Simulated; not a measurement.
Al2Se3 (Cc, No. 9) was calculated with G0W0@PBEsol+SOC (hard PAW, contour deformation, complete-basis limit, spin–orbit shift from PBEsol).

Settings: largest k mesh 4×4×4 (not extrapolated in the mesh).

Cell (measured lattice):

```cif
data_Al8Se12
_chemical_formula_sum 'Se12 Al8'
_space_group_name_H-M_alt 'Cc'
_space_group_IT_number 9
_space_group_name_Hall 'C -2yc'
_cell_length_a 11.68000
_cell_length_b 6.73000
_cell_length_c 7.32000
_cell_angle_alpha 90.000
_cell_angle_beta 121.100
_cell_angle_gamma 90.000
loop_
_atom_site_label
_atom_site_type_symbol
_atom_site_symmetry_multiplicity
_atom_site_Wyckoff_symbol
_atom_site_fract_x
_atom_site_fract_y
_atom_site_fract_z
_atom_site_occupancy
Se1 Se 4 a 0.16670 0.58330 0.00000 1
Se2 Se 4 a 0.00000 0.08330 0.00000 1
Se3 Se 4 a 0.33330 0.08330 0.00000 1
Al1 Al 4 a 0.04160 0.41670 0.12500 1
Al2 Al 4 a 0.20830 0.08330 0.62500 1
```
(The calculation used a cell of 10 atoms; values per cell refer to that cell.)

Question: Predict the band gap.

Answer: 
* **band gap**: 2.75 eV

Measured, for comparison: band gap 3.1 eV (temperature not stated, no zero-point or thermal correction, compiled measured gap; kind and temperature not stated; as tabulated in Kothakonda et al. (2022), arXiv:2208.02841). Computed (rounded) less measured: band gap -0.35 eV.

Note: spin–orbit coupling enters as the shift of the gap found with a semilocal functional; cell and atoms aren't relaxed at this level.

The program is a code for electronic structure.
